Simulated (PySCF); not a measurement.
CH₄O, charge -1, doublet, at the geometry of the source list (a state made from the parent by changing its charge; the spin is typed, not shown lowest) (in this run its highest filled SCF level lies above zero, so its values depend strongly on the basis, on diffuse functions most of all); B3LYP/def2-SV(P) (PySCF).

Here is a job for PySCF.
```python
from pyscf import gto, scf, dft

mol = gto.Mole()
mol.atom = '''
    C    -0.36290000    0.00740000    0.01720000
    O     0.90680000   -0.43770000   -0.39480000
    H    -0.49680000   -0.09510000    1.09940000
    H    -1.08980000   -0.62370000   -0.49020000
    H    -0.53830000    1.05070000   -0.26620000
    H     1.58100000    0.09850000    0.03460000
'''
mol.basis = 'def2-sv(p)'
mol.charge = -1
mol.spin = 1
mol.verbose = 4
mol.build()

mf = dft.UKS(mol)
mf.xc = 'b3lyp'
mf.kernel()
```

It wrote (shortened):

```
PySCF version 2.14.0

[INPUT] verbose = 4
[INPUT] num. atoms = 6
[INPUT] num. electrons = 19
[INPUT] charge = -1
[INPUT] spin (= nelec alpha-beta = 2S) = 1
[INPUT] symmetry False subgroup None
[INPUT] Mole.unit = angstrom
[INPUT] Symbol           X                Y                Z      unit          X                Y                Z       unit  Magmom
[INPUT]  1 C     -0.362900000000   0.007400000000   0.017200000000 AA   -0.685781610605   0.013983973322   0.032503289343 Bohr   0.0
[INPUT]  2 O      0.906800000000  -0.437700000000  -0.394800000000 AA    1.713603649756  -0.827133124722  -0.746063873978 Bohr   0.0
[INPUT]  3 H     -0.496800000000  -0.095100000000   1.099400000000 AA   -0.938815938684  -0.179712954446   2.077564901347 Bohr   0.0
[INPUT]  4 H     -1.089800000000  -0.623700000000  -0.490200000000 AA   -2.059423530551  -1.178622183891  -0.926343746262 Bohr   0.0
[INPUT]  5 H     -0.538300000000   1.050700000000  -0.266200000000 AA   -1.017239572853   1.985535239081  -0.503045094359 Bohr   0.0
[INPUT]  6 H      1.581000000000   0.098500000000   0.034600000000 AA    2.987657002937   0.186138023270   0.065384523910 Bohr   0.0

nuclear repulsion = 40.5111353451737
number of shells = 20
number of NR pGTOs = 64
number of NR cGTOs = 36
basis = def2-sv(p)
ecp = {}

******** <class 'pyscf.dft.uks.UKS'> ********
method = UKS
initial guess = minao
damping factor = 0
level_shift factor = 0
DIIS = <class 'pyscf.scf.diis.CDIIS'>
diis_start_cycle = 1
diis_space = 8
diis_damp = 0
SCF conv_tol = 1e-09
SCF conv_tol_grad = None
SCF max_cycles = 50
direct_scf = True
direct_scf_tol = 1e-13
number electrons alpha = 10  beta = 9
XC library pyscf.dft.libxc version 7.1.2
    S. Lehtola, C. Steigemann, M. J. T. Oliveira, and M. A. L. Marques,  SoftwareX 7, 1–5 (2018)
XC functionals = b3lyp
    P. J. Stephens, F. J. Devlin, C. F. Chabalowski, and M. J. Frisch,  J. Phys. Chem. 98, 11623 (1994)
radial grids:
    Treutler-Ahlrichs [JCP 102, 346 (1995); DOI:10.1063/1.469408] (M4) radial grids

becke partition: Becke, JCP 88, 2547 (1988); DOI:10.1063/1.454033
pruning grids: <function nwchem_prune>
grids dens level: 3
symmetrized grids: False
atomic radii adjust function: <function treutler_atomic_radii_adjust>
small_rho_cutoff = 0
Set gradient conv threshold to 3.16228e-05
tot grids = 67432
init E= -115.637142202867

cycle= 1 E= -115.3546458319  delta_E= 0.282  |g|= 0.539  |ddm|=  3.7
cycle= 2 E= -115.112208909241  delta_E= 0.242  |g|= 0.945  |ddm|=   10
cycle= 3 E= -115.482139630595  delta_E= -0.37  |g|= 0.0789  |ddm|= 6.67
cycle= 4 E= -115.484092666275  delta_E= -0.00195  |g|= 0.067  |ddm|= 1.74
cycle= 5 E= -115.486425470013  delta_E= -0.00233  |g|= 0.00885  |ddm|= 0.264
cycle= 6 E= -115.486482587171  delta_E= -5.71e-05  |g|= 0.00296  |ddm|= 0.0491
cycle= 7 E= -115.486494745024  delta_E= -1.22e-05  |g|= 0.00153  |ddm|= 0.133
cycle= 8 E= -115.486496764367  delta_E= -2.02e-06  |g|= 0.000255  |ddm|= 0.0201
cycle= 9 E= -115.486496825356  delta_E= -6.1e-08  |g|= 5.08e-05  |ddm|= 0.00658
cycle= 10 E= -115.486496826945  delta_E= -1.59e-09  |g|= 1.55e-05  |ddm|= 0.000366
cycle= 11 E= -115.486496827106  delta_E= -1.62e-10  |g|= 6.07e-06  |ddm|= 6.79e-05
Extra cycle  E= -115.486496827091  delta_E= 1.53e-11  |g|= 9.33e-06  |ddm|= 8.38e-05
converged SCF energy = -115.486496827091  <S^2> = 0.75073401  2S+1 = 2.0007339
```
